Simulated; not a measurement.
# SiH₃+ (singlet): wave-function methods side by side at distance Si1–H3 = 2.050 Å, aug-cc-pVDZ, part 2 of 2

Gaussian basis; aug-cc-pVDZ, core rule «outside noble gas», up to 5 orbitals frozen.

### Step 9. CASSCF and NEVPT2, 2 electrons in 2 orbitals

in.yaml

```yaml
crystal:
  periodic: [false, false, false]
  atoms:
    - {symbol: Si, position_ang: [0.009520, -0.016127, 0.000037]}
    - {symbol: H, position_ang: [1.481463, -0.001899, -0.000059]}
    - {symbol: H, position_ang: [-1.032593, 1.749231, -0.004009]}
    - {symbol: H, position_ang: [-0.714130, -1.297977, 0.003038]}
basis:
  gaussian: {orbitals: aug-cc-pVDZ}
total_charge: 1
correlation: {method: sc_nevpt2, electrons: outside_noble_gas, active_space: {window: {electrons: 2, orbitals: 2}}}
```

Launch:

```sh
> dft run in.yaml --threads 1 --pin off --events-out ev --progress --plain --max-ram 4096MiB --backend cpu
```

What it wrote:

```text
Functional definition: HF
  name "HF"
  cite "Fock, Z. Phys. 61, 126 (1930) doi:10.1007/BF01340294"
  parent pbe
  exchange = exact_x
  correlation = 0
529 factors; integrals over basis functions are off by at most 1.1e-3 eV
mean field evaluation 1: about -7898.6301 eV, gradient 7.7e0 eV
mean field evaluation 2: about -7898.6293 eV, gradient 7.7e0 eV
mean field evaluation 4: about -7899.0112 eV, gradient 1.7e-1 eV
mean field evaluation 8: about -7899.0113 eV, gradient 1.4e-4 eV
mean field -7899.01133643 eV, -290.2833124717 hartree, gradient 4.7e-7 eV, S^2 0.000000; 0 other end points of the search recorded, 0 dependent functions left out
reference -7899.01133643 eV, -290.2833124717 hartree; 8, 8 occupied and 46, 46 virtual orbitals, 529 factors
state -7899.81890041 eV, -290.3129899004 hartree
state -7899.81890041 eV, -290.3129899004 hartree; corrected -7901.70139852 eV, -290.3821704299 hartree
Total energy: -7901.70139852 eV, -290.3821704299 hartree
```

It took 0.82 s on 1 thread of AMD EPYC 7R13, shared host.

From the report: 4 determinants; active occupations 1.91, 0.09.

### Step 10. CASSCF and MRCISD+Q, 6 electrons in 7 orbitals

in.yaml, as its differences from that of step 9:

```diff
@@ -10,2 +10,2 @@
 total_charge: 1
-correlation: {method: sc_nevpt2, electrons: outside_noble_gas, active_space: {window: {electrons: 2, orbitals: 2}}}
+correlation: {method: fic_mrcisd_q, electrons: outside_noble_gas, active_space: {window: {electrons: 6, orbitals: 7}, shells: [{species: H, l: s, shell: 1}, {species: Si, l: s, shell: 3}, {species: Si, l: p, shell: 3}]}}
```

The command is unchanged.

What it wrote (excerpt; [...] marks lines left out):

```text
Functional definition: HF
  name "HF"
  cite "Fock, Z. Phys. 61, 126 (1930) doi:10.1007/BF01340294"
  parent pbe
[...]
926 factors; integrals over basis functions are off by at most 2.3e-7 eV
[...]
mean field -7899.01134615 eV, -290.2833128287 hartree, gradient 3.0e-6 eV, S^2 0.000000; 0 other end points of the search recorded, 0 dependent functions left out
reference -7899.01134615 eV, -290.2833128287 hartree; 8, 8 occupied and 46, 46 virtual orbitals, 926 factors
state -7900.78006470 eV, -290.3483120367 hartree
contracted CI cycle   1: correlation 0.00000000 eV, 0.0000000000 hartree, residual 9.31e0 eV
contracted CI cycle   2: correlation -1.47069384 eV, -0.0540470019 hartree, residual 2.13e0 eV
contracted CI cycle   3: correlation -1.54973875 eV, -0.0569518487 hartree, residual 5.55e-1 eV
contracted CI cycle   4: correlation -1.55458646 eV, -0.0571299986 hartree, residual 1.36e-1 eV
contracted CI cycle   5: correlation -1.55487991 eV, -0.0571407827 hartree, residual 3.68e-2 eV
contracted CI cycle   6: correlation -1.55490208 eV, -0.0571415974 hartree, residual 9.63e-3 eV
contracted CI cycle   7: correlation -1.55490362 eV, -0.0571416542 hartree, residual 2.63e-3 eV
contracted CI cycle   8: correlation -1.55490373 eV, -0.0571416583 hartree, residual 6.68e-4 eV
state -7900.78006470 eV, -290.3483120367 hartree; corrected -7902.38843449 eV, -290.4074185362 hartree
Total energy: -7902.38843449 eV, -290.4074185362 hartree
Checks for a lower state left out: starts, orbital_swaps
```

It took 2 s on 1 thread of AMD EPYC 7R13, shared host.

From the report: 321 determinants; active occupations 1.98, 1.97, 1.90, 0.09, 0.02, 0.02, 0.01.

### Step 11. CASSCF and NEVPT4(SD), 6 electrons in 7 orbitals

in.yaml

```yaml
crystal:
  periodic: [false, false, false]
  atoms:
    - {symbol: Si, position_ang: [0.009520, -0.016127, 0.000037]}
    - {symbol: H, position_ang: [1.481463, -0.001899, -0.000059]}
    - {symbol: H, position_ang: [-1.032593, 1.749231, -0.004009]}
    - {symbol: H, position_ang: [-0.714130, -1.297977, 0.003038]}
basis:
  gaussian: {orbitals: aug-cc-pVDZ}
total_charge: 1
correlation: {method: fic_nevpt4_sd, electrons: outside_noble_gas, active_space: {window: {electrons: 6, orbitals: 7}, shells: [{species: H, l: s, shell: 1}, {species: Si, l: s, shell: 3}, {species: Si, l: p, shell: 3}]}}
```

The command is unchanged.

What it wrote:

```text
Functional definition: HF
  name "HF"
  cite "Fock, Z. Phys. 61, 126 (1930) doi:10.1007/BF01340294"
  parent pbe
  exchange = exact_x
  correlation = 0
926 factors; integrals over basis functions are off by at most 2.3e-7 eV
mean field evaluation 1: about -7898.6301 eV, gradient 7.7e0 eV
mean field evaluation 2: about -7898.6293 eV, gradient 7.7e0 eV
mean field evaluation 4: about -7899.0112 eV, gradient 1.7e-1 eV
mean field evaluation 8: about -7899.0113 eV, gradient 1.4e-4 eV
mean field -7899.01134615 eV, -290.2833128287 hartree, gradient 3.0e-6 eV, S^2 0.000000; 0 other end points of the search recorded, 0 dependent functions left out
reference -7899.01134615 eV, -290.2833128287 hartree; 8, 8 occupied and 46, 46 virtual orbitals, 926 factors
state -7900.78006470 eV, -290.3483120367 hartree
state -7900.78006470 eV, -290.3483120367 hartree; corrected -7902.29488542 eV, -290.4039806715 hartree
Total energy: -7902.29488542 eV, -290.4039806715 hartree
Checks for a lower state left out: starts, orbital_swaps
```

Run time: 1.9 s. Hardware: 1 thread of AMD EPYC 7R13, shared host.

From the report: 321 determinants; active occupations 1.98, 1.97, 1.90, 0.09, 0.02, 0.02, 0.01.

### Step 12. CASSCF and NEVPT2, 6 electrons in 7 orbitals

in.yaml

```yaml
crystal:
  periodic: [false, false, false]
  atoms:
    - {symbol: Si, position_ang: [0.009520, -0.016127, 0.000037]}
    - {symbol: H, position_ang: [1.481463, -0.001899, -0.000059]}
    - {symbol: H, position_ang: [-1.032593, 1.749231, -0.004009]}
    - {symbol: H, position_ang: [-0.714130, -1.297977, 0.003038]}
basis:
  gaussian: {orbitals: aug-cc-pVDZ}
total_charge: 1
correlation: {method: sc_nevpt2, electrons: outside_noble_gas, active_space: {window: {electrons: 6, orbitals: 7}, shells: [{species: H, l: s, shell: 1}, {species: Si, l: s, shell: 3}, {species: Si, l: p, shell: 3}]}}
```

Launched as before.

What it wrote:

```text
Functional definition: HF
  name "HF"
  cite "Fock, Z. Phys. 61, 126 (1930) doi:10.1007/BF01340294"
  parent pbe
  exchange = exact_x
  correlation = 0
926 factors; integrals over basis functions are off by at most 2.3e-7 eV
mean field evaluation 1: about -7898.6301 eV, gradient 7.7e0 eV
mean field evaluation 2: about -7898.6293 eV, gradient 7.7e0 eV
mean field evaluation 4: about -7899.0112 eV, gradient 1.7e-1 eV
mean field evaluation 8: about -7899.0113 eV, gradient 1.4e-4 eV
mean field -7899.01134615 eV, -290.2833128287 hartree, gradient 3.0e-6 eV, S^2 0.000000; 0 other end points of the search recorded, 0 dependent functions left out
reference -7899.01134615 eV, -290.2833128287 hartree; 8, 8 occupied and 46, 46 virtual orbitals, 926 factors
state -7900.78006470 eV, -290.3483120367 hartree
state -7900.78006470 eV, -290.3483120367 hartree; corrected -7901.84402263 eV, -290.3874117694 hartree
Total energy: -7901.84402263 eV, -290.3874117694 hartree
Checks for a lower state left out: starts, orbital_swaps
```

Run time: 1.4 s. Hardware: 1 thread of AMD EPYC 7R13, shared host.

From the report: 321 determinants; active occupations 1.98, 1.97, 1.90, 0.09, 0.02, 0.02, 0.01.

### Step 13. Full CI

in.yaml, as its differences from that of step 12:

```diff
@@ -10,2 +10,2 @@
 total_charge: 1
-correlation: {method: sc_nevpt2, electrons: outside_noble_gas, active_space: {window: {electrons: 6, orbitals: 7}, shells: [{species: H, l: s, shell: 1}, {species: Si, l: s, shell: 3}, {species: Si, l: p, shell: 3}]}}
+correlation: {method: fci, electrons: outside_noble_gas}
```

Launch:

```sh
> dft run in.yaml --threads 2 --pin off --events-out ev --progress --plain --max-ram 24576MiB --backend cuda --devices 0, --max-vram 18GiB
```

What it wrote:

```text
Functional definition: HF
  name "HF"
  cite "Fock, Z. Phys. 61, 126 (1930) doi:10.1007/BF01340294"
  parent pbe
  exchange = exact_x
  correlation = 0
926 factors; integrals over basis functions are off by at most 2.3e-7 eV
mean field evaluation 1: about -7898.6301 eV, gradient 7.7e0 eV
mean field evaluation 2: about -7898.6293 eV, gradient 7.7e0 eV
mean field evaluation 4: about -7899.0111 eV, gradient 1.7e-1 eV
mean field evaluation 8: about -7899.0113 eV, gradient 1.4e-4 eV
mean field -7899.01134615 eV, -290.2833128287 hartree, gradient 3.0e-6 eV, S^2 0.000000; 0 other end points of the search recorded, 0 dependent functions left out
5 core orbitals not correlated: weight in the atoms' cores, before any rotation towards them, 1.000 or more for the frozen orbitals, at most 0.000 for the correlated occupied ones
reference -7899.01134615 eV, -290.2833128287 hartree; 3, 3 occupied and 46, 46 virtual orbitals, 926 factors
state -7902.39673062 eV, -290.4077234134 hartree
Total energy: -7902.39673062 eV, -290.4077234134 hartree
```

Run time: 12 s. Hardware: 1 × H100 (card shared with other runs) with 2 threads of AMD EPYC 7R13, shared host; peak host memory 0.85 GiB.

From the report: 85,404,472 determinants, symmetry A1.

### Step 14. Natural occupations

Natural occupations of the FCI state about the gap (report; correlated orbitals 1 to 10): 1.957, 1.948, 1.893, 0.086, 0.025, 0.021, 0.018, 0.009, 0.009, 0.008. The count of effectively unpaired electrons, Σ n²(2 − n)², is 0.09; a single determinant of this spin has 0.

### Step 15. Misses and costs

The yardstick is full CI for this spin, exact in this basis with these frozen cores. Rows without a time come out of other runs: HF, MP2 and CCSD of CCSD(T), CCSDT of CCSDT(Q), CASSCF and MRCISD of the multireference runs.

Differences are taken before rounding.

```tsv
method	energy from the lowest RHF (meV)	from FCI (meV)	time
RHF	0.0	+3385.4	
RMP2	-2483.0	+902.4	
CISD	-3146.4	+239.0	0.81 s
RCCSD	-3293.6	+91.8	
RCCSD(T)	-3360.7	+24.7	0.55 s
BCCD(T)	-3361.5	+23.9	0.64 s
RCCSDT	-3382.1	+3.3	
RCCSDT(Q)	-3384.6	+0.8	4.1 s
RCCSDTQ	-3385.4	0.0	7.5 s (GPU)
CASSCF pair	-807.6	+2577.8	
NEVPT2 pair	-2690.1	+695.3	0.82 s
MRCISD pair	-3258.1	+127.3	
MRCISD+Q pair	-3398.1	-12.7	4.8 s (GPU)
CASSCF valence	-1768.7	+1616.7	
NEVPT2 valence	-2832.7	+552.7	1.4 s
NEVPT4(SD) valence	-3283.5	+101.8	1.9 s
MRCISD valence	-3323.6	+61.8	
MRCISD+Q valence	-3377.1	+8.3	2 s
FCI	-3385.4	0	12 s (GPU)
```

Some runs used a GPU and others CPU threads alone; cost is compared among the CPU runs only.

Among the levels timed on like hardware, those that no quicker one beats, quickest first: RCCSD(T) (0.55 s, +24.7 meV); BCCD(T) (0.64 s, +23.9 meV); MRCISD+Q valence (2 s, +8.3 meV); RCCSDT(Q) (4.1 s, +0.8 meV).

### Step 16. What came out

This closing draws on all 2 parts.

```
                         quantity                                                                           value
         FCI below the RHF energy                                                                      -3.3854 eV
                    RMP2 from FCI                                                                      +902.4 meV
                   RCCSD from FCI                                                                       +91.8 meV
                RCCSD(T) from FCI                                                                       +24.7 meV
               RCCSDT(Q) from FCI                                                                        +0.8 meV
             NEVPT2 pair from FCI                                                                      +695.3 meV
           MRCISD+Q pair from FCI                                                                       -12.7 meV
          NEVPT2 valence from FCI                                                                      +552.7 meV
levels within 1 kcal/mol (43 meV)  RCCSD(T), BCCD(T), RCCSDT, RCCSDT(Q), RCCSDTQ, MRCISD+Q pair, MRCISD+Q valence
                    T1 diagnostic                                                                           0.012
   effectively unpaired electrons                                                                            0.09
```

In words: RCCSD(T) lands +24.7 meV from the yardstick (0.7 % of the correlation energy). One determinant dominates. Of the multireference levels listed MRCISD+Q valence comes nearest in total energy (+8.3 meV), which doesn't show that its space is the better one. These misses are within one basis, not against nature.

For cost: RCCSDT(Q) gets within 0.8 meV in 4.1 s; the quickest level in the cost chart, RCCSD(T), takes 0.55 s and misses by 24.7 meV.
